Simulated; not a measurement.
**CH4FNOS: inputs that go wrong**

Aim: try 3 inputs for CH4FNOS as typed, read how each ends, and find what has to change.

Method: the settings change from run to run; program: unnamed code, Gaussian basis.

### Step 1. The relaxed structure

The structure was relaxed beforehand with PBE0-D4 in a triple-zeta def2 set.

SMILES `NC(O)(F)S`, 9 atoms, charge 0, spin multiplicity 1.

Atoms are counted from 1 here; the program's logs count them from 0.

Bond lengths: N1–C2 1.421 Å, N1–H6 1.011 Å, N1–H7 1.011 Å, C2–O3 1.366 Å, C2–F4 1.377 Å, C2–S5 1.826 Å, O3–H8 0.967 Å, S5–H9 1.343 Å. Angles: C2–N1–H6 110.9°, C2–N1–H7 111.5°, H6–N1–H7 110.0°, N1–C2–O3 111.1°, N1–C2–F4 106.0°, N1–C2–S5 112.8°, O3–C2–F4 109.6°, O3–C2–S5 108.6°, F4–C2–S5 108.6°, C2–O3–H8 106.3°, C2–S5–H9 95.6°.

Geometry (Å):

```csv
atom,x (Å),y (Å),z (Å)
N1,0.4041,0.1832,-1.1978
C2,0.0964,-0.1593,0.1462
O3,-1.0452,-0.9057,0.2153
F4,1.1626,-0.9017,0.6020
S5,-0.0993,1.3028,1.2228
H6,-0.3006,0.7977,-1.5834
H7,1.3166,0.6134,-1.2706
H8,-0.9623,-1.5915,-0.4616
H9,-0.4838,0.6148,2.3101
```

### Step 2. Try 1

Contents of in.yaml:

```yaml
crystal:
  periodic: [false, false, false]
  atoms:
    - {symbol: N, position_ang: [0.404054, 0.183217, -1.197785]}
    - {symbol: C, position_ang: [0.096417, -0.159258, 0.146187]}
    - {symbol: O, position_ang: [-1.045161, -0.905744, 0.215257]}
    - {symbol: F, position_ang: [1.162631, -0.901681, 0.601997]}
    - {symbol: S, position_ang: [-0.099303, 1.302816, 1.222786]}
    - {symbol: H, position_ang: [-0.300595, 0.797746, -1.583423]}
    - {symbol: H, position_ang: [1.316566, 0.613376, -1.270550]}
    - {symbol: H, position_ang: [-0.962265, -1.591500, -0.461554]}
    - {symbol: H, position_ang: [-0.483844, 0.614828, 2.310085]}
basis:
  gaussian: {orbitals: 6-31G}
hamiltonian: {xc: {name: r2SCAN50}}
smearing: {width: 0.1}
```

On the command line:

```sh
$ dft run in.yaml --threads 4 --pin off --events-out ev --progress --plain --max-ram 10444MiB
```

The log of the run:

```text
Error: YAML parse error: error: line 16 column 1: unknown field `smearing`, expected one of crystal, accuracy, basis, kpoints, hamiltonian, magnetization, projection, total_charge, correlation, batch, efield, external_charges, scf, relax, neb, saddle, md, ramp, phonons, dielectric, real_time, elastic, magnetic_configurations, gw, evaluate, workflow, output, checkpoint, execution
  --> <input>:16:1
   |
14 |   gaussian: {orbitals: 6-31G}
15 | hamiltonian: {xc: {name: r2SCAN50}}
16 | smearing: {width: 0.1}
   | ^ unknown field `smearing`, expected one of crystal, accuracy, basis, kpoints, hamiltonian, magnetization, projection, total_charge, correlation, batch, efield, external_charges, scf, relax, neb, saddle, md, ramp, phonons, dielectric, real_time, elastic, magnetic_configurations, gw, evaluate, workflow, output, checkpoint, execution
```

Wall time 0.05 s (4 threads of Intel Xeon Platinum 8488C, shared host).

**Diagnosis.** The program refused the input. The input holds a key that doesn't belong there. Fix: remove the key, or spell it as the input reference has it.

### Step 3. Try 2

Contents of in.yaml:

```yaml
crystal:
  periodic: [true, true, true]
  atoms:
    - {symbol: N, position_ang: [0.439690, 0.162394, -1.212013]}
    - {symbol: C, position_ang: [0.068538, -0.132741, 0.100020]}
    - {symbol: O, position_ang: [-1.063130, -0.966705, 0.302973]}
    - {symbol: F, position_ang: [1.150999, -0.908661, 0.616441]}
    - {symbol: S, position_ang: [-0.072922, 1.277244, 1.205467]}
    - {symbol: H, position_ang: [-0.307291, 0.797721, -1.609956]}
    - {symbol: H, position_ang: [1.318274, 0.621224, -1.250923]}
    - {symbol: H, position_ang: [-0.972330, -1.562391, -0.383453]}
    - {symbol: H, position_ang: [-0.493517, 0.645697, 2.348388]}
basis:
  gaussian: {orbitals: def2-mTZVP}
hamiltonian: {xc: {name: wB97X}}
accuracy: high
```

Same command.

The log of the run:

```text
Error: YAML parse error: error: line 2 column 3: crystal: missing field `lattice` (a structure is typed as `lattice` and `atoms`, a molecule's as `atoms` in Å alone, or read from a run's directory, `checkpoint`)
 --> <input>:2:3
  |
1 | crystal:
2 |   periodic: [true, true, true]
  |   ^ crystal: missing field `lattice` (a structure is typed as `lattice` and `atoms`, a molecule's as `atoms` in Å alone, or read from a run's directory, `checkpoint`)
3 |   atoms:
4 |     - {symbol: N, position_ang: [0.439690, 0.162394, -1.212013]}
  |
```

Run time: 0.05 s. Hardware: 4 threads of Intel Xeon Platinum 8488C, shared host.

**Diagnosis.** The program refused the input. The molecule is marked periodic without a cell. Its coordinates are also moved off the relaxed structure (shortest distance 0.91 Å, against 0.97 Å), and have to be restored too. Fix: set periodic to false, or give a lattice.

### Step 4. Try 3

Contents of in.yaml:

```yaml
crystal:
  periodic: [false, false, false]
  atoms:
    - {symbol: N, position_ang: [0.899637, 0.326564, -2.783437]}
    - {symbol: C, position_ang: [0.238664, -0.256286, 0.272947]}
    - {symbol: O, position_ang: [-2.377267, -1.999252, 0.432985]}
    - {symbol: F, position_ang: [2.547243, -1.960460, 1.256107]}
    - {symbol: S, position_ang: [-0.247185, 2.909201, 2.720720]}
    - {symbol: H, position_ang: [-0.605549, 1.705157, -3.410934]}
    - {symbol: H, position_ang: [2.801267, 1.370562, -2.807860]}
    - {symbol: H, position_ang: [-2.172160, -3.474000, -0.924032]}
    - {symbol: H, position_ang: [-1.071795, 1.239223, 5.094764]}
basis:
  gaussian: {orbitals: aug-cc-pVTZ}
total_charge: 1
magnetization: {spin_polarized: true, initial_magnetization: 1}
hamiltonian: {xc: {name: r2SCAN0}}
output: {forces: true}
```

The command is unchanged.

The log of the run:

```text
Functional definition: r2SCAN0
  name "r2SCAN0"
  cite "Bursch, Neugebauer, Ehlert & Grimme, J. Chem. Phys. 156, 134105 (2022) doi:10.1063/5.0086040"
  cite "Furness, Kaplan, Ning, Perdew & Sun, J. Phys. Chem. Lett. 11, 8208 (2020) doi:10.1021/acs.jpclett.0c02405"
  cite "Furness, Kaplan, Ning, Perdew & Sun, J. Phys. Chem. Lett. 11, 9248 (2020) doi:10.1021/acs.jpclett.0c03077"
  parent r2scan
  parameter a = 0.25
  parameter k0 = 0.174
  parameter k1 = 0.065
  parameter a1 = 4.9479
  exchange = (1 - a)*r2scan_x(k0 = k0, k1 = k1, a1 = a1) + a*exact_x
  correlation = r2scan_c
1448 factors; their error is unknown
mean field evaluation 1: about -18053.4162 eV, gradient 1.2e2 eV
mean field evaluation 2: about -16785.6856 eV, gradient 2.4e2 eV
mean field evaluation 4: about -17337.0173 eV, gradient 2.1e2 eV
mean field evaluation 8: about -18132.8414 eV, gradient 3.2e1 eV
mean field evaluation 16: about -18148.6445 eV, gradient 2.7e-1 eV
mean field evaluation 32: about -18148.9150 eV, gradient 6.4e-2 eV
Error: SIGTERM received: run cancelled behind 46 evaluations of the mean field
```

It took 91 s on 4 threads of Intel Xeon Platinum 8488C, shared host.

**Diagnosis.** The run hit its time limit. The geometry is stretched to more than twice its size. The shortest distance is 2.01 Å (O3–H8), against 0.97 Å in the relaxed molecule. It also asks for charge 1 and multiplicity 2, another species or state than the molecule above. Its coordinates are also moved off the relaxed structure (shortest distance 2.01 Å, against 0.97 Å), and have to be restored too. To mend it, use the relaxed coordinates, and set charge and spin to those of the species named.

### Step 5. Summary

```csv
try,level,ended,cause,time
1,r2SCAN50/6-31G,refused,the input holds a key that doesn't belong there,0.05 s
2,wB97X/def2-mTZVP,refused,the molecule is marked periodic without a cell,0.05 s
3,r2SCAN0/aug-cc-pVTZ,timeout,the geometry is stretched to more than twice its size,91 s
```

**Reading.** 2 refused, 1 timeout. A refusal costs next to no computing time.
